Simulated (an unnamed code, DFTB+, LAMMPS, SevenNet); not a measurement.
## α-quartz (SiO2), elastic constant C12

Reference value: 6.99 GPa (measured, 298 K, no zero-point or thermal correction, C14's sign depends on the axes; as tabulated in Xie et al. (2023), arXiv:2212.00284).

Q: What do ionic model matsui1994, Vashishta SiO.1990.vashishta, DFTB Si–O set cp2k-nonscc-sid, SevenNet-0, PBEsol give, and how far is each from the reference?

A: 
```json
[
 {"level (code)": "ionic model matsui1994 (rigid ions, LAMMPS)", "value (GPa)": "16.4", "cell (Å³/atom)": "12.34", "difference (%)": "+135"},
 {"level (code)": "Vashishta SiO.1990.vashishta (LAMMPS)", "value (GPa)": "44.9", "cell (Å³/atom)": "11.91", "difference (%)": "+542"},
 {"level (code)": "DFTB Si–O set cp2k-nonscc-sid (DFTB+)", "value (GPa)": "1.01", "cell (Å³/atom)": "12.29", "difference (%)": "-86"},
 {"level (code)": "SevenNet-0", "value (GPa)": "-0.86", "cell (Å³/atom)": "13.37", "difference (%)": "-112"},
 {"level (code)": "PBEsol (unnamed code)", "value (GPa)": "4.14", "cell (Å³/atom)": "12.84", "difference (%)": "-41"}
]
```

All these levels miss by at least 41 %, so none is called best. C12 is small in α-quartz, so a miss of a few GPa is already a large percentage (PBEsol).

The reference isn't brought to a static lattice, while the calculations are for one, so the differences are not the levels' errors alone.  DFTB Si–O set cp2k-nonscc-sid: this tight-binding set is not self-consistent in the charges. Each level is taken at its own relaxed cell. The unnamed code's density-functional and Hartree–Fock values are scalar-relativistic unless marked +SOC, with PAW data made under PBE.

Empirical potentials (Vashishta SiO.1990.vashishta, ionic model matsui1994) are fitted to chosen data: where that held the value shown, agreement is built in, and what lay outside the fit can be far off. Machine-learned potentials (SevenNet-0) are trained on DFT data: a solid inside that data is no test of them.

Differences are worked out from the printed values.

The unnamed code is an electronic-structure program.
